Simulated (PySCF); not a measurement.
# Working out the ionisation energy of N

N [He] 2s2 2p3 (4S) → N⁺ [He] 2s2 2p2 (3P). All numbers are calculated (PySCF 2.14, no relativity, point nucleus, in dyall-av3z). Frozen: 1s2; the 14 highest virtual orbitals dropped. Energies in hartree (1 hartree = 27.21139 eV):

```tsv
part	N (lower)	N⁺ (upper)
UHF	-54.404465	-53.893770
CCSD correlation	-0.115506	-0.095338
(T)	-0.002656	-0.001688
```

Q: What does Hartree-Fock give?

A: (-53.893770) − (-54.404465) = 0.510695 hartree = 13.897 eV.

Q: What do CCSD and CCSD(T) give?

A: The CCSD correlation energies differ by 0.020168 hartree = 0.549 eV and the triples by 0.000968 hartree = 0.026 eV, so CCSD gives 14.446 eV and CCSD(T) 14.472 eV.

Measured between the centres of the two terms (NIST): 14.545 eV, so CCSD(T) (valence) is off by -0.073 eV.

What remains against the reference includes basis incompleteness, the frozen core and higher excitations.
